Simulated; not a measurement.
**C₃H₈O₂: up Jacob's ladder to CCSD(T)**

How much do the methods differ for C₃H₈O₂? The plan is to run it at one geometry with functionals of several rungs and with coupled cluster, and see how far each lands from CCSD(T) at the basis-set limit for the atomisation energy.

Computed with an electronic-structure code, Gaussian basis. Level: functionals in def2-TZVPP, the program's frozen cores in correlated methods.

Levels to be run: LDA (SPW92), PBE-D4, revPBE-D4, BLYP-D4, r2SCAN-D4, B97M-V, PBE0-D4, B3LYP-D4, r2SCANh-D4, r2SCAN0-D4, HSE06-D4, BHLYP-D4, CAM-B3LYP-D4, LC-ωPBE, ωB97X-V, ωB97M-V, B2PLYP, PBE-QIDH; CCSD(T)/def2-SVP; CCSD(T)/def2-TZVPP; MP2/def2-QZVPP; extrapolation to the limit; RPA on PBE.

## (1) The relaxed structure

All runs share one geometry, relaxed beforehand with PBE0-D4 in a triple-zeta def2 set.

13 atoms, charge 0, spin multiplicity 1.

Atoms are counted from 1 here; the program's logs count them from 0.

Bond lengths: O1–C2 1.414 Å, O1–H6 0.961 Å, C2–C3 1.517 Å, C2–H7 1.098 Å, C2–H8 1.094 Å, C3–C4 1.517 Å, C3–H9 1.095 Å, C3–H10 1.099 Å, C4–O5 1.413 Å, C4–H11 1.097 Å, C4–H12 1.094 Å, O5–H13 0.960 Å. Angles: C2–O1–H6 108.2°, O1–C2–C3 113.3°, O1–C2–H7 110.9°, O1–C2–H8 105.5°, C3–C2–H7 109.9°, C3–C2–H8 110.0°, H7–C2–H8 107.0°, C2–C3–C4 113.0°, C2–C3–H9 109.3°, C2–C3–H10 109.2°, C4–C3–H9 109.1°, C4–C3–H10 109.6°, H9–C3–H10 106.4°, C3–C4–O5 112.8°, C3–C4–H11 110.0°, C3–C4–H12 109.6°, O5–C4–H11 111.4°, O5–C4–H12 105.7° and more.

Coordinates:

```xyz
13
charge 0, multiplicity 1
O    -1.7006   -0.0056    1.1747
C    -0.3192   -0.2616    1.3377
C     0.5260    0.2533    0.1878
C     0.1972   -0.4121   -1.1354
O     1.0113    0.0451   -2.1962
H    -1.8352    0.9452    1.2003
H     0.0464    0.1538    2.2860
H    -0.2300   -1.3494    1.4090
H     1.5848    0.0914    0.4163
H     0.3898    1.3405    0.0981
H    -0.8673   -0.2853   -1.3656
H     0.3840   -1.4871   -1.0612
H     0.8128    0.9717   -2.3516
```

## (2) LDA

This LDA is Slater exchange with PW92 correlation.

File in.yaml:

```yaml
crystal:
  periodic: [false, false, false]
  atoms:
    - {symbol: O, position_ang: [-1.700592, -0.005562, 1.174732]}
    - {symbol: C, position_ang: [-0.319177, -0.261569, 1.337748]}
    - {symbol: C, position_ang: [0.525959, 0.253335, 0.187809]}
    - {symbol: C, position_ang: [0.197194, -0.412144, -1.135368]}
    - {symbol: O, position_ang: [1.011347, 0.045130, -2.196203]}
    - {symbol: H, position_ang: [-1.835242, 0.945156, 1.200315]}
    - {symbol: H, position_ang: [0.046427, 0.153773, 2.286011]}
    - {symbol: H, position_ang: [-0.229951, -1.349383, 1.408956]}
    - {symbol: H, position_ang: [1.584754, 0.091437, 0.416296]}
    - {symbol: H, position_ang: [0.389791, 1.340488, 0.098056]}
    - {symbol: H, position_ang: [-0.867339, -0.285277, -1.365605]}
    - {symbol: H, position_ang: [0.383971, -1.487102, -1.061150]}
    - {symbol: H, position_ang: [0.812838, 0.971718, -2.351577]}
basis:
  gaussian: {orbitals: def2-TZVPP}
hamiltonian: {xc: lda}
output: {orbitals: {seedname: orbitals}}
```

Launch:

```sh
$ dft run in.yaml --threads 4 --pin off --events-out ev --progress --plain --max-ram 10444MiB
```

The runs that follow: PBE-D4 (GGA); revPBE-D4 (GGA); BLYP-D4 (GGA); r2SCAN-D4 (meta-GGA); B97M-V (meta-GGA); B3LYP-D4 (hybrid); r2SCANh-D4 (hybrid); r2SCAN0-D4 (hybrid); HSE06-D4 (hybrid); BHLYP-D4 (hybrid); CAM-B3LYP-D4 (range-separated); LC-ωPBE (range-separated); ωB97X-V (range-separated); ωB97M-V (range-separated); B2PLYP (double hybrid); PBE-QIDH (double hybrid); CCSD(T) in def2-SVP; CCSD(T) in def2-TZVPP; MP2 in def2-QZVPP; RPA on PBE orbitals.

Before running them: what should the planned runs give, taken together? Wanted: atomisation energy, CCSD(T)/CBS; farthest beyond LDA; mean size of error, GGA; mean size of error, meta-GGA; mean size of error, hybrid; mean size of error, range-separated; mean size of error, double hybrid; gap, smallest and largest; T1 diagnostic.

As calculated:

| quantity | value |
| --- | --- |
| atomisation energy, CCSD(T)/CBS | 52.162 eV |
| functionals within 0.261 eV (0.5 %) | BLYP-D4, r2SCAN-D4, B97M-V, PBE0-D4, B3LYP-D4, HSE06-D4, CAM-B3LYP-D4, LC-ωPBE, ωB97X-V, ωB97M-V |
| farthest beyond LDA | BHLYP-D4 (-1.843 eV) |
| mean size of error, GGA | 0.521 eV |
| mean size of error, meta-GGA | 0.126 eV |
| mean size of error, hybrid | 0.560 eV |
| mean size of error, range-separated | 0.100 eV |
| mean size of error, double hybrid | 0.523 eV |
| gap, smallest and largest | 5.79 eV (BLYP-D4), 13.28 eV (LC-ωPBE) |
| T1 diagnostic | 0.0098 |
| triples share of the correlation energy | 3.6 % |

LDA overbinds by 7.937 eV (15 %). PBE-D4 is off by +1.072 eV. Double hybrids carry the basis error of their MP2 part in triple zeta, and no dispersion term here, so their miss is partly the set-up's. The rungs range-separated, meta-GGA miss on average by less than the doubt on the reference (0.261 eV), so they tie. Misses under about 0.261 eV are within the doubt on the reference itself, which lacks core-valence correlation, relativity and higher excitations. Hartree-Fock recovers 72 % of the binding; the rest is correlation. CCSD(T) in def2-SVP is off by -2.555 eV, more than most functionals: a good method in a small basis is no reference. The gap grows from 5.8 to 13.3 eV across the functionals, mostly with the share of exact exchange. Against the measured enthalpy of formation, CCSD(T)/CBS is off by +0.072 eV and PBE-D4 by -1.001 eV. Left out at every level are anharmonicity, which would lower the calculated values a little, and the spin-orbit lowering of the O, C atoms, which would raise them a little; core-valence correlation, missing in the reference, would lower it.

**Sources of the measured values.**

CRC Handbook of Chemistry and Physics reports, for the gas of C3H8O2 at 298.15 K: enthalpy of formation -408 kJ/mol.

Timing: 23 of the runs behind this (inputs of 13 atoms) took 1.4 s to 4.4 min of wall time each (median 5.5 s), on 4 threads of Arm Neoverse V1. Among them: BLYP-D4/def2-TZVPP single point, 2.2 s; LC-wPBE/def2-TZVPP single point, 2.8 s; B3LYP-D4/def2-TZVPP single point, 4.9 s; r2SCANh-D4/def2-TZVPP single point, 5.5 s; wB97M-V/def2-TZVPP single point, 12 s; CCSD(T)/def2-TZVPP single point, 4.4 min. This isn't a like-for-like benchmark. The hosts were shared, and the program was a development build.
